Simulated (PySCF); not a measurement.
# HF (hydrogen fluoride): HFLYP/DZP (sfX2C, density fitting with def2-universal-jkfit)

Aim: a single-point energy of HF (hydrogen fluoride). 

The calculation is run with PySCF 2.14.0.

8 further runs of the same task are left out: 8 set aside as unsound or not needed.

## (1) The molecule

HF has 2 atoms, charge 0, and is taken as a singlet. SMILES: `F`. The shape is that of a PBE0-D4/def2-TZVP optimisation.

Bond lengths: F1–H2 0.920 Å.

## (2) A single-point energy at HFLYP/DZP (sfX2C, density fitting with def2-universal-jkfit)

Input file mol.xyz:

```xyz
2

F     -0.390000     0.144600    -0.196400
H      0.390000    -0.144600     0.196400
```

Input file run.py:

```python
import pyscf.grad
from pyscf import gto, dft
from pyscf.pbc.tools.pyscf_ase import PySCF, ase_atoms_to_pyscf
from ase.io import read

atoms = read('mol.xyz')

mol = gto.Mole()
mol.atom = ase_atoms_to_pyscf(atoms)
mol.spin = 0
mol.basis = 'dzp'
mol.verbose = 4
mol.charge = 0
mol.max_memory = 1860
mol.build()

myscf = dft.RKS(mol, xc='hflyp')
myscf = myscf.x2c()
myscf = myscf.density_fit(auxbasis='def2-universal-jkfit')
atoms.calc = PySCF(method=myscf)

e_ev = atoms.get_potential_energy()
print('energy %.6f eV' % e_ev)
```

Command:

```bash
$ OMP_NUM_THREADS=1 python run.py
```

**Question.** What will come out? Wanted: total energy; dipole moment; HOMO energy; LUMO energy; HOMO–LUMO gap.

**Answer.** As computed:

At HFLYP/DZP (sfX2C, density fitting with def2-universal-jkfit):

| quantity | value |
| --- | --- |
| total energy | -100.48957 Eh |
| dipole moment | 2.06 D |
| HOMO energy | -18.42 eV |
| LUMO energy | 3.73 eV |
| HOMO–LUMO gap | 22.15 eV |

What this shows: Experiment gives 1.82 D for the dipole moment (NIST CCCBDB), so the computed value is 0.24 D (13 %) too high.

**Sources of the measured values.**

NIST CCCBDB quotes, for the gas: dipole moment 1.82 D.

The PySCF run behind this (2 atoms in its input) took 0.87 s on one thread of Arm Neoverse V2. The host was shared, so the time is rough.
